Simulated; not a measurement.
# Methanol (CH₄O): geometry and vibrations

The task is to find a stationary geometry of methanol (CH₄O), check the end point by its vibrations and derive ideal-gas thermochemistry, and look at its orbitals and charge.

Program: an electronic-structure code, Gaussian basis. Level of theory: RKS PBE0-D4/def2-TZVP. These are calculated values, not measurements.

Plan: relaxation at PBE0-D4/def2-TZVP; harmonic vibrations at the same level; a single point in def2-TZVPP for the fields.

### Step 1. Where the work starts

SMILES `CO`, 6 atoms, charge 0, spin multiplicity 1.

Atoms are counted from 1 here; the program's logs count them from 0.

Bond lengths: C1–O2 1.406 Å, C1–H3 1.088 Å, C1–H4 1.095 Å, C1–H5 1.095 Å, O2–H6 0.963 Å. Angles: O2–C1–H3 106.5°, O2–C1–H4 111.7°, O2–C1–H5 111.7°, H3–C1–H4 109.0°, H3–C1–H5 108.9°, H4–C1–H5 109.0°, C1–O2–H6 109.1°.

The start is a GFN2-xTB geometry.

### Step 2. Relaxation at PBE0-D4/def2-TZVP

in.yaml

```yaml
crystal:
  periodic: [false, false, false]
  atoms:
    - {symbol: C, position_ang: [-0.089990, -0.211490, -0.281820]}
    - {symbol: O, position_ang: [-0.165360, 0.313310, 1.020890]}
    - {symbol: H, position_ang: [-0.867910, -0.968840, -0.354660]}
    - {symbol: H, position_ang: [0.881350, -0.679560, -0.474250]}
    - {symbol: H, position_ang: [-0.271440, 0.558470, -1.039500]}
    - {symbol: H, position_ang: [0.513340, 0.988120, 1.129340]}
basis:
  gaussian: {orbitals: def2-TZVP}
hamiltonian: {xc: pbe0, dispersion: d4}
relax: {f_tol: 0.005, max_steps: 150}
```

Run with:

```sh
> dft run in.yaml --threads 2 --pin off --events-out ev --progress --plain --max-ram 32768MiB --backend cpu
```

The runs that follow: Force constants and modes; A single point for the fields.

Q: Predict the results of all the runs planned. Wanted: point group; shift from the start; total energy; dispersion term; dipole moment; lowest, highest wavenumber; zero-point energy; HOMO, LUMO.

**Answer**, as computed:

```
                  quantity            value
               point group               Cs
                     steps                4
shift from the start (rms)          0.007 Å
              total energy    -3146.6838 eV
           dispersion term          -34 meV
             dipole moment           1.67 D
lowest, highest wavenumber   306, 3880 cm⁻¹
         zero-point energy    32.3 kcal/mol
       entropy at 298.15 K  238.2 J/(mol K)
                HOMO, LUMO   -7.89, 1.10 eV
```

What this shows: The relaxed geometry lies 0.007 Å (rms) from the start; the bond that changed most is O2–H6, from 0.963 to 0.959 Å. No mode is imaginary: a true minimum at this level. The stiffest mode, 3880 cm⁻¹, is an O–H stretch. Harmonic hybrid wavenumbers usually lie a few per cent above measured fundamentals. The largest Mulliken charge, -0.46 e, sits on O2. The HOMO lies mostly on O2 67 %; H4, H5 about 11 % each and the LUMO on H6 51 %; H4, H5 about 13 % each.

**Sources of the measured values.**

“The c2d Spitzer Spectroscopic Survey of Ices Around Low-Mass Young Stellar Objects. IV. NH3 and CH3OH”, 2010, arxiv:1005.2225 reports, for molecules in a matrix of CH4O at 15 K: vibrational band 1125 cm⁻¹.

“High pressure Raman spectroscopy of H2O-CH3OH mixtures”, 2015, pmc:4336930 reports, for a solution of CH4O at 300 K: vibrational band 1465 cm⁻¹; vibrational band 2844 cm⁻¹; vibrational band 2952 cm⁻¹.

From “How Vibrational Notations Can Spoil Infrared Spectroscopy: A Case Study on Isolated Methanol”, 2024, pmc:11613289, for molecules in a matrix of CH4O at 6 K: vibrational band 2996.3 cm⁻¹; vibrational band 3690.1 cm⁻¹.

From NIST CCCBDB Release 22 (SRD 101), experimental dipoles, for the gas of CH4O: dipole moment 1.672 D.

Wall-clock times with 6 atoms in the input: PBE0-D4/def2-TZVPP single point, 1.2 s; PBE0-D4/def2-TZVP relaxation, 6 s; PBE0-D4/def2-TZVP vibrational analysis, 29 s. They ran on 2 threads (processor not recorded). This isn't a like-for-like benchmark. The program was a development build.
